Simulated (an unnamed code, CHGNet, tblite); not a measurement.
Equilibrium lattice constant a of 1T (CdI2-type) PtS₂: levels of theory against measurement

Reference value: 3.542 Å (measured, temperature not stated, no zero-point or thermal correction; as tabulated in Björkman (2014), arXiv:1406.2436).

```tsv
level (code)	value (Å)
IPEA1-xTB (tblite)	3.648
CHGNet-r²SCAN	3.546
LDA (unnamed code)	3.562
PBE (unnamed code)	___
PBEsol-D3(BJ) (unnamed code)	3.560
r²SCAN (unnamed code)	3.548
r²SCANh (unnamed code)	___
```

### Question
What belongs in the gaps?

### Answer

- PBE (unnamed code), value (Å): 3.577
- r²SCANh (unnamed code), value (Å): 3.533

Differences against the reference: IPEA1-xTB +2.99 %, CHGNet-r²SCAN +0.11 %, LDA +0.56 %, PBE +0.99 %, PBEsol-D3(BJ) +0.51 %, r²SCAN +0.17 %, r²SCANh -0.25 %.

The reference's temperature isn't stated, so close values are not ranked against it.

The reference isn't brought to a static lattice, while the calculations are for one, so the differences are not the levels' errors alone.  Density-functional levels without +SOC have no spin–orbit coupling. IPEA1-xTB: this parameter set was refitted to ionisation energies, not structures. IPEA1-xTB: the run uses a supercell at the zone centre in place of a k mesh. CHGNet-r²SCAN: the cell is close to that of r²SCAN itself (c of 5.56 against 5.62 Å). LDA, PBEsol-D3(BJ), IPEA1-xTB: the layers collapse towards each other (c of 4.53, 4.39 and 4.25 Å, against about 5.04 Å in the real crystal), and under LDA and PBEsol-D3(BJ) the solid turns metallic, so these values of a belong to a collapsed cell. PBE, r²SCAN, r²SCANh: for a layered or molecular solid the relaxed cell lies over 5 % above the published volume, where the minimum can be shallow. PBE, r²SCAN, r²SCANh: the cell comes from a level without a dispersion term, which matters for the spacing of layers, chains or molecules. Cutoffs and k meshes differ between the levels. The unnamed code's density-functional and Hartree–Fock values are scalar-relativistic unless marked +SOC, with PAW data made under PBE.

Machine-learned potentials (CHGNet-r²SCAN) are trained on DFT data: a solid inside that data is no test of them.

Differences are worked out from the printed values.
